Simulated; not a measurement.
# CHN+ (doublet): one geometry, many settings

Aim: run CHN+ (doublet) at one geometry under a spread of methods and options, and see what each costs and gives.

The runs use an electronic-structure code, Gaussian basis; the settings change from run to run.

6 further runs of the same task are left out: 2 that didn't finish, 4 set aside as unsound or not needed.

### Step 1. The system

The geometry is a PBE0/def2-TZVP stationary point (not a proven minimum) of the parent state, kept for this charge and spin.

3 atoms, charge 1, spin multiplicity 2.

Atoms are counted from 1 here; the program's logs count them from 0.

Bond lengths: N1–C2 1.163 Å, N1–H3 0.997 Å. Angles: C2–N1–H3 180.0°.

### Step 2. NEVPT4(SD)(7,4)/6-31G

in.yaml

```yaml
crystal:
  periodic: [false, false, false]
  atoms:
    - {symbol: N, position_ang: [0.000000, 0.000000, 0.055493]}
    - {symbol: C, position_ang: [0.000000, 0.000000, -1.107975]}
    - {symbol: H, position_ang: [0.000000, 0.000000, 1.052482]}
basis:
  gaussian: {orbitals: 6-31G, fitting: {mean_field: def2-universal-jkfit}}
total_charge: 1
magnetization: {spin_polarized: false, initial_magnetization: 1}
correlation: {method: fic_nevpt4_sd, electrons: all, active_space: {window: {electrons: 7, orbitals: 4}}}
```

Command:

```
> dft run in.yaml --threads 1 --pin off --events-out ev --progress --plain --max-ram 2393MiB
```

Standard output:

```text
Functional definition: HF
  name "HF"
  cite "Fock, Z. Phys. 61, 126 (1930) doi:10.1007/BF01340294"
  parent pbe
  exchange = exact_x
  correlation = 0
170 factors; integrals over basis functions are off by at most 2.0e-2 eV
mean field evaluation 1: about -2509.1766 eV, gradient 4.6e1 eV
mean field evaluation 2: about -2509.2779 eV, gradient 4.8e1 eV
mean field evaluation 4: about -2514.4505 eV, gradient 1.0e0 eV
mean field evaluation 8: about -2510.1952 eV, gradient 3.1e1 eV
mean field evaluation 16: about -2514.4551 eV, gradient 1.0e-6 eV
mean field -2514.45506209 eV, -92.4045191728 hartree, gradient 1.0e-6 eV, S^2 0.750000; 4 other end points of the search recorded, 0 dependent functions left out
reference -2514.45506209 eV, -92.4045191728 hartree; 7, 6 occupied and 13, 14 virtual orbitals, 170 factors
state -2514.45506209 eV, -92.4045191728 hartree
state -2514.45506209 eV, -92.4045191728 hartree; corrected -2519.98349916 eV, -92.6076854878 hartree
state -2513.02967839 eV, -92.3521372882 hartree
state -2513.02967839 eV, -92.3521372882 hartree; corrected -2517.26724625 eV, -92.5078650347 hartree
state -2514.45506209 eV, -92.4045191728 hartree; corrected -2519.98349916 eV, -92.6076854878 hartree
WARN: 3 active orbitals are nearly empty or full. The corrections depend on them more than the energy does, and are more stable in an active space without them
Total energy: -2519.98349916 eV, -92.6076854878 hartree
```

Wall time 0.48 s (1 thread of Arm Neoverse V1, shared host).

From the report: 2 determinants; active occupations 2.00, 2.00, 2.00, 1.00. The report marks this result as in doubt.

### Step 3. MRCISD+Q(3,4)/6-31G

in.yaml

```yaml
crystal:
  periodic: [false, false, false]
  atoms:
    - {symbol: N, position_ang: [0.000000, 0.000000, 0.055493]}
    - {symbol: C, position_ang: [0.000000, 0.000000, -1.107975]}
    - {symbol: H, position_ang: [0.000000, 0.000000, 1.052482]}
basis:
  gaussian: {orbitals: 6-31G}
total_charge: 1
magnetization: {spin_polarized: false, initial_magnetization: 1}
correlation: {method: fic_mrcisd_q, electrons: outside_noble_gas, active_space: {window: {electrons: 3, orbitals: 4}, states: [{multiplicity: 2, weights: [0.5, 1, 1]}]}}
accuracy: high
```

Same command.

Standard output:

```text
Functional definition: HF
  name "HF"
  cite "Fock, Z. Phys. 61, 126 (1930) doi:10.1007/BF01340294"
  parent pbe
  exchange = exact_x
  correlation = 0
462 factors; integrals over basis functions are off by at most 2.5e-9 eV
mean field evaluation 1: about -2509.1708 eV, gradient 4.6e1 eV
mean field evaluation 2: about -2509.1824 eV, gradient 4.6e1 eV
mean field evaluation 4: about -2514.3892 eV, gradient 3.3e0 eV
mean field evaluation 8: about -2514.4558 eV, gradient 1.7e-4 eV
mean field evaluation 16: about -2513.0318 eV, gradient 8.7e-2 eV
mean field -2514.45578633 eV, -92.4045457884 hartree, gradient 2.3e-8 eV, S^2 0.750000; 4 other end points of the search recorded, 0 dependent functions left out
reference -2514.45578633 eV, -92.4045457884 hartree; 7, 6 occupied and 13, 14 virtual orbitals, 462 factors
state -2515.24371955 eV, -92.4335018001 hartree
state -2513.51115644 eV, -92.3698312801 hartree
state -2507.78934776 eV, -92.1595586897 hartree
contracted CI cycle   1: correlation 0.00000000 eV, 0.0000000000 hartree, residual 1.76e1 eV
contracted CI cycle   2: correlation -4.09907402 eV, -0.1506381917 hartree, residual 4.13e0 eV
contracted CI cycle   3: correlation -4.42328637 eV, -0.1625527760 hartree, residual 1.54e0 eV
contracted CI cycle   4: correlation -4.47217957 eV, -0.1643495678 hartree, residual 5.29e-1 eV
contracted CI cycle   5: correlation -4.47749327 eV, -0.1645448426 hartree, residual 1.83e-1 eV
contracted CI cycle   6: correlation -4.47809428 eV, -0.1645669293 hartree, residual 6.28e-2 eV
contracted CI cycle   7: correlation -4.47816553 eV, -0.1645695478 hartree, residual 1.96e-2 eV
contracted CI cycle   8: correlation -4.47817341 eV, -0.1645698372 hartree, residual 6.22e-3 eV
contracted CI cycle   9: correlation -4.47817406 eV, -0.1645698614 hartree, residual 2.20e-3 eV
contracted CI cycle  10: correlation -4.47817414 eV, -0.1645698643 hartree, residual 6.36e-4 eV
contracted CI cycle  11: correlation -4.47817415 eV, -0.1645698646 hartree, residual 1.94e-4 eV
contracted CI cycle  12: correlation -4.47817415 eV, -0.1645698646 hartree, residual 5.92e-5 eV
contracted CI cycle  13: correlation -4.47817415 eV, -0.1645698646 hartree, residual 1.99e-5 eV
contracted CI cycle  14: correlation -4.47817415 eV, -0.1645698646 hartree, residual 6.50e-6 eV
contracted CI cycle  15: correlation -4.47817415 eV, -0.1645698646 hartree, residual 2.10e-6 eV
contracted CI cycle  16: correlation -4.47817415 eV, -0.1645698646 hartree, residual 5.89e-7 eV
state -2515.24371955 eV, -92.4335018001 hartree; corrected -2520.21354517 eV, -92.6161395230 hartree
contracted CI cycle   1: correlation 0.00000000 eV, 0.0000000000 hartree, residual 1.67e1 eV
contracted CI cycle   2: correlation -3.42938897 eV, -0.1260277201 hartree, residual 3.81e0 eV
contracted CI cycle   3: correlation -3.69729152 eV, -0.1358729573 hartree, residual 1.45e0 eV
contracted CI cycle   4: correlation -3.73796072 eV, -0.1373675226 hartree, residual 4.53e-1 eV
contracted CI cycle   5: correlation -3.74233703 eV, -0.1375283491 hartree, residual 1.49e-1 eV
contracted CI cycle   6: correlation -3.74276188 eV, -0.1375439622 hartree, residual 3.94e-2 eV
contracted CI cycle   7: correlation -3.74278842 eV, -0.1375449375 hartree, residual 9.60e-3 eV
contracted CI cycle   8: correlation -3.74279027 eV, -0.1375450056 hartree, residual 3.28e-3 eV
contracted CI cycle   9: correlation -3.74279054 eV, -0.1375450155 hartree, residual 1.60e-3 eV
contracted CI cycle  10: correlation -3.74279061 eV, -0.1375450178 hartree, residual 7.23e-4 eV
contracted CI cycle  11: correlation -3.74279062 eV, -0.1375450182 hartree, residual 2.41e-4 eV
contracted CI cycle  12: correlation -3.74279062 eV, -0.1375450182 hartree, residual 6.55e-5 eV
contracted CI cycle  13: correlation -3.74279062 eV, -0.1375450182 hartree, residual 1.84e-5 eV
contracted CI cycle  14: correlation -3.74279062 eV, -0.1375450182 hartree, residual 5.09e-6 eV
contracted CI cycle  15: correlation -3.74279062 eV, -0.1375450182 hartree, residual 1.34e-6 eV
state -2513.51115644 eV, -92.3698312801 hartree; corrected -2517.50696683 eV, -92.5166746036 hartree
contracted CI cycle   1: correlation 0.00000000 eV, 0.0000000000 hartree, residual 1.55e1 eV
contracted CI cycle   2: correlation -2.99862449 eV, -0.1101974174 hartree, residual 2.50e0 eV
contracted CI cycle   3: correlation -3.10765932 eV, -0.1142043735 hartree, residual 6.74e-1 eV
contracted CI cycle   4: correlation -3.11678975 eV, -0.1145399108 hartree, residual 2.08e-1 eV
contracted CI cycle   5: correlation -3.11819185 eV, -0.1145914368 hartree, residual 1.20e-1 eV
contracted CI cycle   6: correlation -3.11868474 eV, -0.1146095502 hartree, residual 7.29e-2 eV
contracted CI cycle   7: correlation -3.11882607 eV, -0.1146147442 hartree, residual 3.42e-2 eV
contracted CI cycle   8: correlation -3.11886165 eV, -0.1146160514 hartree, residual 1.60e-2 eV
contracted CI cycle   9: correlation -3.11887152 eV, -0.1146164142 hartree, residual 9.78e-3 eV
contracted CI cycle  10: correlation -3.11887502 eV, -0.1146165428 hartree, residual 5.56e-3 eV
contracted CI cycle  11: correlation -3.11887577 eV, -0.1146165706 hartree, residual 2.11e-3 eV
contracted CI cycle  12: correlation -3.11887586 eV, -0.1146165738 hartree, residual 7.42e-4 eV
contracted CI cycle  13: correlation -3.11887587 eV, -0.1146165742 hartree, residual 2.90e-4 eV
contracted CI cycle  14: correlation -3.11887587 eV, -0.1146165743 hartree, residual 1.32e-4 eV
contracted CI cycle  15: correlation -3.11887587 eV, -0.1146165743 hartree, residual 5.50e-5 eV
contracted CI cycle  16: correlation -3.11887587 eV, -0.1146165743 hartree, residual 1.60e-5 eV
contracted CI cycle  17: correlation -3.11887587 eV, -0.1146165743 hartree, residual 3.93e-6 eV
contracted CI cycle  18: correlation -3.11887587 eV, -0.1146165743 hartree, residual 1.19e-6 eV
state -2507.78934776 eV, -92.1595586897 hartree; corrected -2511.06640493 eV, -92.2799883192 hartree
Total energy: -2515.47205774 eV, -92.4418930737 hartree
```

It took 1.1 s on 1 thread of Arm Neoverse V1, shared host.

From the report: 6 determinants; active occupations (of the averaged states) 1.37, 1.16, 0.41, 0.06.

### Step 4. CASSCF(7,4)/6-31G

Edit in.yaml of step 3 so:

```diff
@@ -10,3 +10,2 @@
 magnetization: {spin_polarized: false, initial_magnetization: 1}
-correlation: {method: fic_mrcisd_q, electrons: outside_noble_gas, active_space: {window: {electrons: 3, orbitals: 4}, states: [{multiplicity: 2, weights: [0.5, 1, 1]}]}}
-accuracy: high
+correlation: {active_space: {window: {electrons: 7, orbitals: 4}}}
```

Same command.

Standard output:

```text
Functional definition: HF
  name "HF"
  cite "Fock, Z. Phys. 61, 126 (1930) doi:10.1007/BF01340294"
  parent pbe
  exchange = exact_x
  correlation = 0
291 factors; integrals over basis functions are off by at most 2.0e-4 eV
mean field evaluation 1: about -2509.1708 eV, gradient 4.6e1 eV
mean field evaluation 2: about -2509.1822 eV, gradient 4.6e1 eV
mean field evaluation 4: about -2514.3890 eV, gradient 3.3e0 eV
mean field evaluation 8: about -2514.4556 eV, gradient 1.7e-4 eV
mean field evaluation 16: about -2513.0301 eV, gradient 5.6e-5 eV
a density is far from that of the atoms, so the factors are made again for it
312 factors; integrals over basis functions are off by at most 3.3e-5 eV
mean field evaluation 32: about -2509.1708 eV, gradient 4.6e1 eV
mean field -2514.45577801 eV, -92.4045454825 hartree, gradient 1.7e-6 eV, S^2 0.750000; 5 other end points of the search recorded, 0 dependent functions left out
reference -2514.45577801 eV, -92.4045454825 hartree; 7, 6 occupied and 13, 14 virtual orbitals, 312 factors
state -2514.45577801 eV, -92.4045454825 hartree
Total energy: -2514.45577801 eV, -92.4045454825 hartree
```

It took 0.3 s on 1 thread of Arm Neoverse V1, shared host.

From the report: 4 determinants; active occupations 2.00, 2.00, 2.00, 1.00. 

### Step 5. CCSD(T) on ROHF/6-31G

Edit in.yaml of step 4 so:

```diff
@@ -10,2 +10,3 @@
 magnetization: {spin_polarized: false, initial_magnetization: 1}
-correlation: {active_space: {window: {electrons: 7, orbitals: 4}}}
+correlation: {method: ccsd_t, electrons: outside_noble_gas}
+accuracy: high
```

The command is unchanged.

Standard output:

```text
Functional definition: HF
  name "HF"
  cite "Fock, Z. Phys. 61, 126 (1930) doi:10.1007/BF01340294"
  parent pbe
  exchange = exact_x
  correlation = 0
462 factors; integrals over basis functions are off by at most 2.5e-9 eV
mean field evaluation 1: about -2509.1708 eV, gradient 4.6e1 eV
mean field evaluation 2: about -2509.1824 eV, gradient 4.6e1 eV
mean field evaluation 4: about -2514.3892 eV, gradient 3.3e0 eV
mean field evaluation 8: about -2514.4558 eV, gradient 1.7e-4 eV
mean field evaluation 16: about -2514.3772 eV, gradient 3.3e0 eV
mean field evaluation 32: about -2513.0297 eV, gradient 5.6e-1 eV
mean field evaluation 64: about -2513.0303 eV, gradient 3.8e-4 eV
mean field -2514.45578633 eV, -92.4045457884 hartree, gradient 2.3e-8 eV, S^2 0.750000; 4 other end points of the search recorded, 0 dependent functions left out
mean field evaluation 96: about -2513.0853 eV, gradient 7.6e-3 eV
determinant -2514.45578633 eV, -92.4045457884 hartree, with singles and doubles -2520.11086716 eV, -92.6123661757 hartree
determinant -2513.03027550 eV, -92.3521592317 hartree, with singles and doubles -2517.41376115 eV, -92.5132493578 hartree
2 core orbitals not correlated: weight in the atoms' cores, before any rotation towards them, 1.000 or more for the frozen orbitals, at most 0.000 for the correlated occupied ones
reference -2514.45578633 eV, -92.4045457884 hartree; 5, 4 occupied and 13, 14 virtual orbitals, 462 factors
second order -5.28713350 eV of doubles, -0.05205274 eV of singles
cycle   1  -5.65483506 eV  change    2.5e-4 eV  update   2.5e-3
cycle   2  -5.65692715 eV  change   -2.1e-3 eV  update   1.9e-3
cycle   3  -5.65739648 eV  change   -4.7e-4 eV  update   9.4e-4
cycle   4  -5.65834886 eV  change   -9.5e-4 eV  update   3.6e-4
cycle   5  -5.65923683 eV  change   -8.9e-4 eV  update   1.0e-4
cycle   6  -5.65936340 eV  change   -1.3e-4 eV  update   3.3e-5
cycle   7  -5.65938630 eV  change   -2.3e-5 eV  update   9.4e-6
cycle   8  -5.65940461 eV  change   -1.8e-5 eV  update   3.9e-6
cycle   9  -5.65940533 eV  change   -7.3e-7 eV  update   1.4e-6
cycle  10  -5.65940744 eV  change   -2.1e-6 eV  update   4.1e-7
cycle  11  -5.65940825 eV  change   -8.2e-7 eV  update   1.6e-7
cycle  12  -5.65940800 eV  change    2.5e-7 eV  update   5.2e-8
cycle  13  -5.65940798 eV  change    2.8e-8 eV  update   3.0e-8
cycle  14  -5.65940656 eV  change    1.4e-6 eV  update   1.9e-7
cycle  15  -5.65940655 eV  change    1.0e-8 eV  update   7.7e-8
cycle  16  -5.65940644 eV  change    1.1e-7 eV  update   2.7e-8
cycle  17  -5.65940642 eV  change    1.8e-8 eV  update   1.2e-8
cycle  18  -5.65940642 eV  change   2.7e-10 eV  update   6.7e-9
cycle  19  -5.65940642 eV  change    3.6e-9 eV  update   3.4e-9
cycle  20  -5.65940642 eV  change    3.7e-9 eV  update   1.4e-9
cycle  21  -5.65940642 eV  change  -1.8e-10 eV  update  5.8e-10
cycle  22  -5.65940642 eV  change  -6.2e-10 eV  update  3.1e-10
cycle  23  -5.65940642 eV  change  -4.9e-10 eV  update  1.3e-10
perturbative correction -0.19093830 eV, -0.0070168530 hartree
Total energy: -2520.30613105 eV, -92.6195419912 hartree
```

It took 0.72 s on 1 thread of Arm Neoverse V1, shared host.

From the report: correlation -5.8503 eV; T1 0.036; largest double amplitude 0.12.

### Step 6. NEVPT4(SD)(1,7)/6-31G

Edit in.yaml of step 5 so:

```diff
@@ -10,3 +10,2 @@
 magnetization: {spin_polarized: false, initial_magnetization: 1}
-correlation: {method: ccsd_t, electrons: outside_noble_gas}
-accuracy: high
+correlation: {method: fic_nevpt4_sd, electrons: valence, active_space: {window: {electrons: 1, orbitals: 7}}}
```

Launched as before.

Standard output:

```text
Functional definition: HF
  name "HF"
  cite "Fock, Z. Phys. 61, 126 (1930) doi:10.1007/BF01340294"
  parent pbe
  exchange = exact_x
  correlation = 0
291 factors; integrals over basis functions are off by at most 2.0e-4 eV
mean field evaluation 1: about -2509.1708 eV, gradient 4.6e1 eV
mean field evaluation 2: about -2509.1822 eV, gradient 4.6e1 eV
mean field evaluation 4: about -2514.3890 eV, gradient 3.3e0 eV
mean field evaluation 8: about -2514.4556 eV, gradient 1.7e-4 eV
mean field evaluation 16: about -2513.0301 eV, gradient 5.6e-5 eV
a density is far from that of the atoms, so the factors are made again for it
312 factors; integrals over basis functions are off by at most 3.3e-5 eV
mean field evaluation 32: about -2514.4558 eV, gradient 1.7e-6 eV
mean field -2514.45577801 eV, -92.4045454825 hartree, gradient 1.7e-6 eV, S^2 0.750000; 5 other end points of the search recorded, 0 dependent functions left out
reference -2514.45577801 eV, -92.4045454825 hartree; 7, 6 occupied and 13, 14 virtual orbitals, 312 factors
state -2514.45577801 eV, -92.4045454825 hartree
state -2514.45577801 eV, -92.4045454825 hartree; corrected -2519.97052804 eV, -92.6072088082 hartree
state -2513.03026642 eV, -92.3521588980 hartree
state -2513.03026642 eV, -92.3521588980 hartree; corrected -2517.25090425 eV, -92.5072644772 hartree
state -2514.45577801 eV, -92.4045454825 hartree; corrected -2519.97052804 eV, -92.6072088082 hartree
WARN: 6 active orbitals are nearly empty or full. The corrections depend on them more than the energy does, and are more stable in an active space without them
Total energy: -2519.97052804 eV, -92.6072088082 hartree
```

Run time: 2 s. Hardware: 1 thread of Arm Neoverse V1, shared host.

From the report: 4 determinants; active occupations 1.00, 0.00, 0.00, 0.00, 0.00, 0.00, 0.00. The report marks this result as in doubt.

### Step 7. BCCD(T) on ROHF/6-31G

Edit in.yaml of step 6 so:

```diff
@@ -10,2 +10,3 @@
 magnetization: {spin_polarized: false, initial_magnetization: 1}
-correlation: {method: fic_nevpt4_sd, electrons: valence, active_space: {window: {electrons: 1, orbitals: 7}}}
+correlation: {method: bccd_t, electrons: outside_noble_gas}
+scf: {lower_state_search: off}
```

Same command.

Standard output:

```text
Functional definition: HF
  name "HF"
  cite "Fock, Z. Phys. 61, 126 (1930) doi:10.1007/BF01340294"
  parent pbe
  exchange = exact_x
  correlation = 0
these checks for a lower state are left out or cut short: stability, starts, cluster_reference, orbital_swaps, neighbouring_geometries, increment
291 factors; integrals over basis functions are off by at most 2.0e-4 eV
mean field evaluation 1: about -2509.1708 eV, gradient 4.6e1 eV
mean field evaluation 2: about -2509.1822 eV, gradient 4.6e1 eV
mean field evaluation 4: about -2514.3890 eV, gradient 3.3e0 eV
mean field evaluation 8: about -2514.4556 eV, gradient 1.7e-4 eV
a density is far from that of the atoms, so the factors are made again for it
312 factors; integrals over basis functions are off by at most 3.3e-5 eV
mean field evaluation 16: about -2514.4558 eV, gradient 2.3e-5 eV
mean field -2514.45577801 eV, -92.4045454825 hartree, gradient 1.7e-6 eV, S^2 0.750000; 1 other end points of the search recorded, 0 dependent functions left out
2 core orbitals not correlated: weight in the atoms' cores, before any rotation towards them, 1.000 or more for the frozen orbitals, at most 0.000 for the correlated occupied ones
reference -2514.45577801 eV, -92.4045454825 hartree; 5, 4 occupied and 13, 14 virtual orbitals, 312 factors
second order -5.28712440 eV of doubles, -0.05205276 eV of singles
cycle   1  -5.16286578 eV  change    1.8e-1 eV  update   9.8e-2
cycle   2  -5.43707611 eV  change   -2.7e-1 eV  update   4.7e-2
cycle   3  -5.59194350 eV  change   -1.5e-1 eV  update   3.0e-2
cycle   4  -5.62603934 eV  change   -3.4e-2 eV  update   1.4e-2
cycle   5  -5.63128979 eV  change   -5.3e-3 eV  update   5.9e-3
cycle   6  -5.63193066 eV  change   -6.4e-4 eV  update   2.0e-3
cycle   7  -5.63254714 eV  change   -6.2e-4 eV  update   1.0e-3
cycle   8  -5.63323493 eV  change   -6.9e-4 eV  update   5.5e-4
cycle   9  -5.63418200 eV  change   -9.5e-4 eV  update   3.6e-4
cycle  10  -5.63487383 eV  change   -6.9e-4 eV  update   1.7e-4
cycle  11  -5.63504601 eV  change   -1.7e-4 eV  update   4.0e-5
cycle  12  -5.63504256 eV  change    3.5e-6 eV  update   9.8e-6
perturbative correction -0.20898952 eV, -0.0076802233 hartree
Total energy: -2520.29981009 eV, -92.6193097002 hartree
Checks for a lower state left out: stability, starts, cluster_reference, orbital_swaps, neighbouring_geometries, increment
```

Wall time 0.48 s (1 thread of Arm Neoverse V1, shared host).

From the report: correlation -5.8440 eV; largest double amplitude 0.12.

[end of part 1 of 2]
